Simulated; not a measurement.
**BH2Et (C2H7B): single points with varied inputs**

Aim: run BH2Et (C2H7B) under a spread of inputs, and see what each costs and gives.

Program: an electronic-structure code, Gaussian basis. Level of theory: the settings change from run to run. These are calculated values, not measurements.

1 further run of the same task is left out (it didn't finish). Runs told in other sessions of the task aren't counted.

### 1 The molecule

The geometry comes from an earlier relaxation with PBE-D4 in a triple-zeta def2 set; it is a stationary point, not always the lowest conformer.

10 atoms, charge 0, spin multiplicity 1.

Atoms are counted from 1 here; the program's logs count them from 0.

Bond lengths: B1–H2 1.206 Å, B1–H3 1.206 Å, B1–C4 1.555 Å, C4–C5 1.559 Å, C4–H6 1.100 Å, C4–H7 1.101 Å, C5–H8 1.099 Å, C5–H9 1.100 Å, C5–H10 1.100 Å. Angles: H2–B1–H3 118.3°, H2–B1–C4 120.7°, H3–B1–C4 120.7°, B1–C4–C5 102.9°, B1–C4–H6 114.0°, B1–C4–H7 114.0°, C5–C4–H6 108.5°, C5–C4–H7 108.5°, H6–C4–H7 108.6°, C4–C5–H8 110.2°, C4–C5–H9 111.9°, C4–C5–H10 111.8°, H8–C5–H9 107.5°, H8–C5–H10 107.5°, H9–C5–H10 107.7°.

### 2 r2SCAN/def2-SVPD

Options: a grid of angular degree 11, a point charge of 0.50 e beside it, D3(BJ) dispersion, relativity set to none, the search for lower states set to full.

The input, in.yaml:

```yaml
crystal:
  periodic: [false, false, false]
  atoms:
    - {symbol: B, position_ang: [0.599331, 1.123533, 0.538729]}
    - {symbol: H, position_ang: [1.804406, 1.132859, 0.506281]}
    - {symbol: H, position_ang: [0.014632, 2.161770, 0.355638]}
    - {symbol: C, position_ang: [-0.180237, -0.216307, 0.666867]}
    - {symbol: C, position_ang: [-0.321964, -0.679880, -0.814665]}
    - {symbol: H, position_ang: [-1.187476, -0.109023, 1.096789]}
    - {symbol: H, position_ang: [0.358182, -0.996433, 1.226010]}
    - {symbol: H, position_ang: [-0.870989, -1.631150, -0.864372]}
    - {symbol: H, position_ang: [-0.873966, 0.052650, -1.422305]}
    - {symbol: H, position_ang: [0.658080, -0.838019, -1.288962]}
basis:
  gaussian: {orbitals: def2-SVPD, final_grid: {core_spheres: 5, valence_spheres: 4, degree: 11}, point_charges: [{charge: 0.50, position_ang: [5.619, -0.852, 0.104]}]}
hamiltonian: {xc: {name: r2SCAN}, dispersion: d3bj, pseudopotentials: {relativity: none}}
scf: {lower_state_search: full}
output: {forces: true}
```

Launch:

```sh
> dft run in.yaml --threads 4 --pin off --events-out ev --progress --plain --max-ram 3916MiB
```

The program printed, cut to the lines that bear on the results:

```text
Warning: the engine holds no damping parameters fitted to this dispersion correction and functional, so the run takes those fitted to r2scan beside the three-body term, which d3bj leaves out (hamiltonian.dispersion, under Limitations)
Functional definition: r2SCAN
  name "r2SCAN"
  cite "Furness, Kaplan, Ning, Perdew & Sun, J. Phys. Chem. Lett. 11, 8208 (2020) doi:10.1021/acs.jpclett.0c02405"
  cite "Furness, Kaplan, Ning, Perdew & Sun, J. Phys. Chem. Lett. 11, 9248 (2020) doi:10.1021/acs.jpclett.0c03077"
  parent r2scan
[...]
945 factors; their error is unknown
[...]
mean field -2859.81128073 eV, -105.0961261172 hartree, gradient 3.5e-5 eV, S^2 0.000000; 0 other end points of the search recorded, 0 dependent functions left out
[...]
reference -2859.81128470 eV, -105.0961262631 hartree; 12, 12 occupied and 104, 104 virtual orbitals, 945 factors
Total energy: -2859.85040910 eV, -105.0975640583 hartree
Atom 0 at     0.599331     1.123533     0.538729 Å, force    -0.169152    -0.008005    -0.021168 eV/Å
Atom 1 at     1.804406     1.132859     0.506281 Å, force     0.232243     0.022061    -0.029312 eV/Å
Atom 2 at     0.014632     2.161770     0.355638 Å, force     0.008268     0.109537    -0.035101 eV/Å
Atom 3 at    -0.180237    -0.216307     0.666867 Å, force    -0.074990    -0.087056     0.578301 eV/Å
Atom 4 at    -0.321964    -0.679880    -0.814665 Å, force    -0.023247    -0.059145    -0.474031 eV/Å
Atom 5 at    -1.187476    -0.109023     1.096789 Å, force     0.029187     0.038220    -0.149816 eV/Å
Atom 6 at     0.358182    -0.996433     1.226010 Å, force     0.023594    -0.005173    -0.126148 eV/Å
Atom 7 at    -0.870989    -1.631150    -0.864372 Å, force     0.034800     0.049627    -0.010017 eV/Å
Atom 8 at    -0.873966     0.052650    -1.422305 Å, force    -0.057476    -0.017639     0.145601 eV/Å
Atom 9 at     0.658080    -0.838019    -1.288962 Å, force     0.011746    -0.056739     0.118129 eV/Å
Dipole moment:    -0.181430    -0.144018    -0.024387 e Å
```

Wall time 1.5 s (4 threads of Intel Xeon at 2.50GHz, shared host).

Largest force 0.590 eV/Å, dipole 1.12 D.

### 3 B3LYP/def2-SVP

This run has a point charge of -1.00 e beside it, high accuracy.

Edit in.yaml of step 2 so:

```diff
@@ -14,5 +14,5 @@
 basis:
-  gaussian: {orbitals: def2-SVPD, final_grid: {core_spheres: 5, valence_spheres: 4, degree: 11}, point_charges: [{charge: 0.50, position_ang: [5.619, -0.852, 0.104]}]}
-hamiltonian: {xc: {name: r2SCAN}, dispersion: d3bj, pseudopotentials: {relativity: none}}
-scf: {lower_state_search: full}
+  gaussian: {orbitals: def2-SVP, point_charges: [{charge: -1.00, position_ang: [5.370, -0.113, -0.011]}]}
+hamiltonian: {xc: {name: B3LYP}}
+accuracy: high
 output: {forces: true}
```

Same command.

The program printed, cut to the lines that bear on the results:

```text
Functional definition: B3LYP
  name "B3LYP"
  cite "Stephens, Devlin, Chabalowski & Frisch, J. Phys. Chem. 98, 11623 (1994) doi:10.1021/j100096a001"
  cite "Becke, Phys. Rev. A 38, 3098 (1988) doi:10.1103/PhysRevA.38.3098"
  cite "Lee, Yang & Parr, Phys. Rev. B 37, 785 (1988) doi:10.1103/PhysRevB.37.785"
  cite "Vosko, Wilk & Nusair, Can. J. Phys. 58, 1200 (1980) doi:10.1139/p80-159"
[...]
1926 factors; integrals over basis functions are off by at most 3.4e-9 eV
[...]
mean field -2862.01482272 eV, -105.1771047915 hartree, gradient 3.3e-8 eV, S^2 0.000000; 0 other end points of the search recorded, 0 dependent functions left out
[...]
reference -2862.01486380 eV, -105.1771063012 hartree; 12, 12 occupied and 65, 65 virtual orbitals, 1926 factors
Total energy: -2862.01486380 eV, -105.1771063012 hartree
Atom 0 at     0.599331     1.123533     0.538729 Å, force     0.424672     0.037470     0.081979 eV/Å
Atom 1 at     1.804406     1.132859     0.506281 Å, force    -0.035942     0.012603     0.016601 eV/Å
Atom 2 at     0.014632     2.161770     0.355638 Å, force    -0.175474     0.153004    -0.011025 eV/Å
Atom 3 at    -0.180237    -0.216307     0.666867 Å, force    -0.117157    -0.136196    -0.221766 eV/Å
Atom 4 at    -0.321964    -0.679880    -0.814665 Å, force     0.024061    -0.043203     0.159626 eV/Å
Atom 5 at    -1.187476    -0.109023     1.096789 Å, force    -0.109957     0.012206     0.053306 eV/Å
Atom 6 at     0.358182    -0.996433     1.226010 Å, force     0.074593     0.020231     0.019140 eV/Å
Atom 7 at    -0.870989    -1.631150    -0.864372 Å, force    -0.058657    -0.099580    -0.050569 eV/Å
Atom 8 at    -0.873966     0.052650    -1.422305 Å, force    -0.059428     0.057265    -0.054921 eV/Å
Atom 9 at     0.658080    -0.838019    -1.288962 Å, force     0.055281    -0.002379     0.012426 eV/Å
Dipole moment:     0.103290    -0.154171    -0.023133 e Å
```

Wall time 3.9 s (4 threads of Intel Xeon at 2.50GHz, shared host).

Largest force 0.434 eV/Å, dipole 0.90 D.

### 4 B3LYP/6-31G*

Set apart from the defaults: charge +1, multiplicity 2, restricted open-shell orbitals, density fitting with cc-pVTZ-jkfit.

Edit in.yaml of step 3 so:

```diff
@@ -14,5 +14,6 @@
 basis:
-  gaussian: {orbitals: def2-SVP, point_charges: [{charge: -1.00, position_ang: [5.370, -0.113, -0.011]}]}
+  gaussian: {orbitals: "6-31G*", fitting: {mean_field: cc-pVTZ-jkfit}}
+total_charge: 1
+magnetization: {spin_polarized: false, initial_magnetization: 1}
 hamiltonian: {xc: {name: B3LYP}}
-accuracy: high
-output: {forces: true}
+scf: {omitted_lower_state_checks: [starts]}
```

The command is unchanged.

The program printed, cut to the lines that bear on the results:

```text
Functional definition: B3LYP
  name "B3LYP"
  cite "Stephens, Devlin, Chabalowski & Frisch, J. Phys. Chem. 98, 11623 (1994) doi:10.1021/j100096a001"
  cite "Becke, Phys. Rev. A 38, 3098 (1988) doi:10.1103/PhysRevA.38.3098"
  cite "Lee, Yang & Parr, Phys. Rev. B 37, 785 (1988) doi:10.1103/PhysRevB.37.785"
  cite "Vosko, Wilk & Nusair, Can. J. Phys. 58, 1200 (1980) doi:10.1139/p80-159"
[...]
447 factors; integrals over basis functions are off by at most 1.6e-1 eV
[...]
mean field -2853.09533220 eV, -104.8493195609 hartree, gradient 1.1e-5 eV, S^2 0.750000; 0 other end points of the search recorded, 0 dependent functions left out
reference -2853.09551230 eV, -104.8493261794 hartree; 12, 11 occupied and 47, 48 virtual orbitals, 447 factors
Total energy: -2853.09551230 eV, -104.8493261794 hartree
Checks for a lower state left out: starts
```

Run time: 1.2 s. Hardware: 4 threads of Intel Xeon at 2.50GHz, shared host.

### 5 PBE0/def2-SVP

Set apart from the defaults: finite nuclei, D3(BJ) with three-body dispersion.

Edit in.yaml of step 4 so:

```diff
@@ -14,6 +14,4 @@
 basis:
-  gaussian: {orbitals: "6-31G*", fitting: {mean_field: cc-pVTZ-jkfit}}
-total_charge: 1
-magnetization: {spin_polarized: false, initial_magnetization: 1}
-hamiltonian: {xc: {name: B3LYP}}
+  gaussian: {orbitals: def2-SVP, nuclear_model: gaussian}
+hamiltonian: {xc: {name: PBE0}, dispersion: d3bjatm}
 scf: {omitted_lower_state_checks: [starts]}
```

Same command.

The program printed:

```text
Functional definition: PBE0
  name "PBE0"
  cite "Adamo & Barone, J. Chem. Phys. 110, 6158 (1999) doi:10.1063/1.478522"
  cite "Perdew, Burke & Ernzerhof, Phys. Rev. Lett. 77, 3865 (1996) doi:10.1103/PhysRevLett.77.3865"
  parent pbe
  parameter a = 0.25
  parameter kappa = 0.804
  parameter beta = 0.06672455060314922
  exchange = (1 - a)*pbe_x(kappa = kappa, mu = beta*pi^2/3) + a*exact_x
  correlation = pbe_c(beta = beta)
these checks for a lower state are left out or cut short: starts
876 factors; their error is unknown
mean field evaluation 1: about -2853.1562 eV, gradient 4.3e1 eV
mean field evaluation 2: about -2851.5394 eV, gradient 5.0e1 eV
mean field evaluation 4: about -2857.9357 eV, gradient 8.3e-1 eV
mean field evaluation 8: about -2857.9257 eV, gradient 2.0e-1 eV
mean field -2857.92576971 eV, -105.0268348652 hartree, gradient 7.3e-5 eV, S^2 0.000000; 0 other end points of the search recorded, 0 dependent functions left out
reference -2857.92579544 eV, -105.0268358108 hartree; 12, 12 occupied and 65, 65 virtual orbitals, 876 factors
Total energy: -2858.04816928 eV, -105.0313329664 hartree
Checks for a lower state left out: starts
```

Run time: 0.76 s. Hardware: 4 threads of Intel Xeon at 2.50GHz, shared host.

### 6 All runs side by side

```
           level  charge  multiplicity               geometry  functions  energy (eV)    time
r2SCAN/def2-SVPD       0             1  relaxed, point charge        116    -2859.850   1.5 s
  B3LYP/def2-SVP       0             1  relaxed, point charge         77    -2862.015   3.9 s
    B3LYP/6-31G*       1             2                relaxed         59    -2853.096   1.2 s
   PBE0/def2-SVP       0             1                relaxed         77    -2858.048  0.76 s
```

### 7 What came out

| quantity | value |
| --- | --- |
| runs | 4 |
| quickest | PBE0/def2-SVP, 0.76 s |
| slowest | B3LYP/def2-SVP, 3.9 s |

In words: B3LYP/def2-SVP took 5 times as long as PBE0/def2-SVP. The jobs differ in tasks and options as well as level.
